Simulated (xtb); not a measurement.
xtb input (GFN1-xTB):

```bash
xtb mol.xyz --gfn 1 --sp --chrg 0 --uhf 1
```
mol.xyz:
```
7

C     -0.25707630     0.17154252    -0.00050422
O      0.25831869     1.29780427    -0.01294596
O     -1.33002752    -0.37085156     0.00890574
C      1.05465506    -0.86855523     0.00357654
H      1.99464496    -0.33387121    -0.00521180
H      0.90052178    -1.44156834     0.91320689
H      0.89303133    -1.45810589    -0.89410728
```

Output:

```
-----------------------------------------------------------
     |                   =====================                   |
     |                           x T B                           |
     |                   =====================                   |
     |                         S. Grimme                         |
     |          Mulliken Center for Theoretical Chemistry        |
     |                    University of Bonn                     |
      -----------------------------------------------------------

   xtb is free software: you can redistribute it and/or modify it under
   the terms of the GNU Lesser General Public License as published by
   the Free Software Foundation, either version 3 of the License, or
   (at your option) any later version.

   xtb is distributed in the hope that it will be useful,
   but WITHOUT ANY WARRANTY; without even the implied warranty of
   MERCHANTABILITY or FITNESS FOR A PARTICULAR PURPOSE.  See the
   GNU Lesser General Public License for more details.

   Cite this work as:
   * C. Bannwarth, E. Caldeweyher, S. Ehlert, A. Hansen, P. Pracht,
     J. Seibert, S. Spicher, S. Grimme, WIREs Comput. Mol. Sci., 2020, 11,
     e01493. DOI: 10.1002/wcms.1493

   for GFN2-xTB:
   * C. Bannwarth, S. Ehlert and S. Grimme., J. Chem. Theory Comput., 2019,
     15, 1652-1671. DOI: 10.1021/acs.jctc.8b01176
   for GFN1-xTB:
   * S. Grimme, C. Bannwarth, P. Shushkov, J. Chem. Theory Comput., 2017,
     13, 1989-2009. DOI: 10.1021/acs.jctc.7b00118
   for GFN0-xTB:
   * P. Pracht, E. Caldeweyher, S. Ehlert, S. Grimme, ChemRxiv, 2019, preprint.
     DOI: 10.26434/chemrxiv.8326202.v1
   for GFN-FF:
   * S. Spicher and S. Grimme, Angew. Chem. Int. Ed., 2020, 59, 15665-15673.
     DOI: 10.1002/anie.202004239

   for ALPB and GBSA implicit solvation:
   * S. Ehlert, M. Stahn, S. Spicher, S. Grimme, J. Chem. Theory Comput.,
     2021, 17, 4250-4261. DOI: 10.1021/acs.jctc.1c00471

   for ddCOSMO and CPCM-X implicit solvation:
   * M. Stahn, S. Ehlert, S. Grimme, J. Phys. Chem. A,
     2023, XX, XXXX-XXXX. DOI: 10.1021/acs.jpca.3c04382

   for DFT-D4:
   * E. Caldeweyher, C. Bannwarth and S. Grimme, J. Chem. Phys., 2017,
     147, 034112. DOI: 10.1063/1.4993215
   * E. Caldeweyher, S. Ehlert, A. Hansen, H. Neugebauer, S. Spicher,
     C. Bannwarth and S. Grimme, J. Chem. Phys., 2019, 150, 154122.
     DOI: 10.1063/1.5090222
   * E. Caldeweyher, J.-M. Mewes, S. Ehlert and S. Grimme, Phys. Chem. Chem. Phys.
     2020, 22, 8499-8512. DOI: 10.1039/D0CP00502A

   for sTDA-xTB:
   * S. Grimme and C. Bannwarth, J. Chem. Phys., 2016, 145, 054103.
     DOI: 10.1063/1.4959605

   in the mass-spec context:
   * V. Asgeirsson, C. Bauer and S. Grimme, Chem. Sci., 2017, 8, 4879.
[...]
        14                         -0.1790432              -4.8720
        15                         -0.1204933              -3.2788
        16                         -0.1140561              -3.1036
        17                         -0.0781101              -2.1255
       ...                                ...                  ...
        22                          0.8804110              23.9572
      -------------------------------------------------------------
                  HL-Gap            0.2032371 Eh            5.5304 eV
             Fermi-level           -0.4324294 Eh          -11.7670 eV

 SCC (total)                   0 d,  0 h,  0 min,  0.008 sec
 SCC setup                      ...        0 min,  0.000 sec (  1.901%)
 Dispersion                     ...        0 min,  0.000 sec (  0.840%)
 classical contributions        ...        0 min,  0.000 sec (  0.362%)
 integral evaluation            ...        0 min,  0.002 sec ( 22.761%)
 iterations                     ...        0 min,  0.003 sec ( 32.778%)
 molecular gradient             ...        0 min,  0.003 sec ( 38.129%)
 printout                       ...        0 min,  0.000 sec (  2.996%)

         :::::::::::::::::::::::::::::::::::::::::::::::::::::
         ::                     SUMMARY                     ::
         :::::::::::::::::::::::::::::::::::::::::::::::::::::
         :: total energy             -15.171734063051 Eh    ::
         :: gradient norm              0.071358767646 Eh/a0 ::
         :: HOMO-LUMO gap              5.530361910718 eV    ::
         ::.................................................::
         :: SCC energy               -15.299803228242 Eh    ::
         :: -> electrostatic           0.088755428765 Eh    ::
         :: repulsion energy           0.129540358835 Eh    ::
         :: dispersion energy         -0.001471193644 Eh    ::
         :: halogen bond corr.         0.000000000000 Eh    ::
         :: add. restraining           0.000000000000 Eh    ::
         :: total charge               0.000000000000 e     ::
         :::::::::::::::::::::::::::::::::::::::::::::::::::::

           -------------------------------------------------
          |                Property Printout                |
           -------------------------------------------------

    * Orbital Energies and Occupations

         #    Occupation            Energy/Eh            Energy/eV
      -------------------------------------------------------------
         1        2.0000           -0.8381174             -22.8063
         2        2.0000           -0.8316930             -22.6315
         3        2.0000           -0.7160744             -19.4854
         4        2.0000           -0.6708872             -18.2558
         5        2.0000           -0.6579796             -17.9045
         6        2.0000           -0.6391810             -17.3930
         7        2.0000           -0.6210463             -16.8995
         8        2.0000           -0.5844340             -15.9033
         9        2.0000           -0.5823816             -15.8474
        10        2.0000           -0.5451014             -14.8330
        11        2.0000           -0.5321590             -14.4808
        12        1.0000           -0.4669319             -12.7059 (HOMO)
        13                         -0.2636948              -7.1755 (LUMO)
        14                         -0.1790432              -4.8720
        15                         -0.1204933              -3.2788
Note: The following floating-point exceptions are signalling: IEEE_DENORMAL
normal termination of xtb
        16                         -0.1140561              -3.1036
        17                         -0.0781101              -2.1255
        18                          0.2272734               6.1844
        19                          0.2350648               6.3964
        20                          0.3018111               8.2127
        21                          0.3377232               9.1899
        22                          0.8804110              23.9572
      -------------------------------------------------------------
                  HL-Gap            0.2032371 Eh            5.5304 eV
             Fermi-level           -0.4324294 Eh          -11.7670 eV

  Mulliken/CM5 charges         n(s)   n(p)   n(d)
     1C     0.65211  0.71467   0.949  2.399  0.000
     2O    -0.44757 -0.49132   1.750  4.698  0.000
     3O    -0.44561 -0.49039   1.730  4.715  0.000
     4C    -0.00882 -0.14993   1.072  2.937  0.000
     5H     0.08330  0.13987   0.917  0.000  0.000
     6H     0.08329  0.13855   0.917  0.000  0.000
     7H     0.08329  0.13855   0.917  0.000  0.000

Wiberg/Mayer (AO) data.
largest (>0.10) Wiberg bond orders for each atom

 ---------------------------------------------------------------------------
     #   Z sym  total        # sym  WBO       # sym  WBO       # sym  WBO
 ---------------------------------------------------------------------------
     1   6 C    3.865 --     3 O    1.689     2 O    1.580     4 C    0.584
     2   8 O    2.056 --     1 C    1.580     3 O    0.307     4 C    0.143
     3   8 O    2.108 --     1 C    1.689     2 O    0.307
     4   6 C    3.751 --     5 H    0.988     6 H    0.974     7 H    0.974
                             1 C    0.584     2 O    0.143
     5   1 H    1.003 --     4 C    0.988
     6   1 H    0.998 --     4 C    0.974
     7   1 H    0.998 --     4 C    0.974
 ---------------------------------------------------------------------------

Topologies differ in total number of bonds
Writing topology from bond orders to xtbtopo.mol

 dipole moment from electron density (au)
     X       Y       Z
   1.2444  -1.1569   0.0054  total (Debye):    4.319

           -------------------------------------------------
          | TOTAL ENERGY              -15.171734063051 Eh   |
          | GRADIENT NORM               0.071358767646 Eh/α |
          | HOMO-LUMO GAP               5.530361910718 eV   |
           -------------------------------------------------

------------------------------------------------------------------------
------------------------------------------------------------------------
 total:
 SCF:
```
